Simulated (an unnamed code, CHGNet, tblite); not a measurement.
# Ladder of methods for the lattice parameter c of tetradymite Bi₂Te₃

Reference value: 30.497 Å (measured, temperature not stated, no zero-point or thermal correction; as tabulated in Luo et al. (2012), arXiv:1308.1523).

```json
[
 {"level (code)": "GFN1-xTB (tblite)", "value (Å)": "28.995", "difference (%)": "-4.93"},
 {"level (code)": "CHGNet-r²SCAN", "value (Å)": "34.850", "difference (%)": "+14.3"},
 {"level (code)": "LDA (unnamed code)", "value (Å)": "29.881", "difference (%)": "-2.02"},
 {"level (code)": "PBE (unnamed code)", "value (Å)": "32.058", "difference (%)": "+5.12"},
 {"level (code)": "PBE-D3(BJ) (unnamed code)", "value (Å)": "30.300", "difference (%)": "-0.65"},
 {"level (code)": "PBEsol-D3(BJ) (unnamed code)", "value (Å)": "29.620", "difference (%)": "-2.88"},
 {"level (code)": "rVV10 (unnamed code)", "value (Å)": "31.051", "difference (%)": "+1.82"},
 {"level (code)": "r²SCAN (unnamed code)", "value (Å)": "32.307", "difference (%)": "+5.94"},
 {"level (code)": "r²SCAN-D4 (unnamed code)", "value (Å)": "31.609", "difference (%)": "+3.65"},
 {"level (code)": "r²SCAN+rVV10 (unnamed code)", "value (Å)": "31.383", "difference (%)": "+2.91"},
 {"level (code)": "PBE0 (unnamed code)", "value (Å)": "32.544", "difference (%)": "+6.71"},
 {"level (code)": "PBE0-D4 (unnamed code)", "value (Å)": "30.572", "difference (%)": "+0.25"}
]
```

Leaving aside CHGNet-r²SCAN (doubt noted below): The reference's temperature isn't stated, so close values are not ranked against it. Off by more than 1.75 %, or 2.45 % on the side where a correction would as a rule narrow the miss (bounds picked here): PBE0 (+6.71 %), r²SCAN (+5.94 %), PBE (+5.12 %), GFN1-xTB (-4.93 %), r²SCAN-D4 (+3.65 %), r²SCAN+rVV10 (+2.91 %), PBEsol-D3(BJ) (-2.88 %), rVV10 (+1.82 %).

The measured value isn't corrected to a static lattice, so vibrations enter the comparison.  Density-functional levels without +SOC have no spin–orbit coupling. GFN1-xTB: the method was fitted mainly to molecules. GFN1-xTB: the run uses a supercell at the zone centre in place of a k mesh. CHGNet-r²SCAN: the cell has another shape than the first-principles one, perhaps another minimum in the same group. LDA: LDA has no dispersion term either, though it tends to give short spacings of layers, chains or molecules. PBE, r²SCAN: for a layered or molecular solid the relaxed cell lies over 5 % above the published volume, where the minimum can be shallow. PBE, r²SCAN, PBE0: the cell comes from a level without a dispersion term, which matters for the spacing of layers, chains or molecules. Cutoffs and k meshes differ between the levels. The unnamed code's density-functional and Hartree–Fock values are scalar-relativistic unless marked +SOC, with PAW data made under PBE.

Machine-learned potentials (CHGNet-r²SCAN) are trained on DFT data: a solid inside that data is no test of them.

Differences are worked out from the printed values.

The unnamed code is a quantum-chemistry and plane-wave program.
